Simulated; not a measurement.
Results of r²SCAN+rVV10 (plane waves, PAW) for rock-salt LiBr.

Settings: plane-wave cutoff 560 eV, 10×10×10 k mesh, Fermi–Dirac smearing 0.01 eV, scalar-relativistic PAW data made under PBE.

Computed at the level's own relaxed cell.

**Question.** What does this level give for the volume per atom, pressure derivative B′ of the bulk modulus and bulk modulus?

**Answer.** 
* **volume per atom**: 20.12 Å³/atom
* **pressure derivative B′ of the bulk modulus**: 4.4
* **bulk modulus**: 29.8 GPa

Measured, for comparison: equilibrium volume per atom 20.34 Å³/atom (low temperature, zero-point motion not removed; as tabulated in Doll and Stoll (1998), arXiv:cond-mat/9801031); bulk modulus 26.3 GPa (4 K, zero-point motion not removed; as tabulated in Doll and Stoll (1998), arXiv:cond-mat/9801031). Computed (rounded) less measured: equilibrium volume per atom -1.1 %, bulk modulus +13 %.

Static lattice: no zero-point or thermal effects.
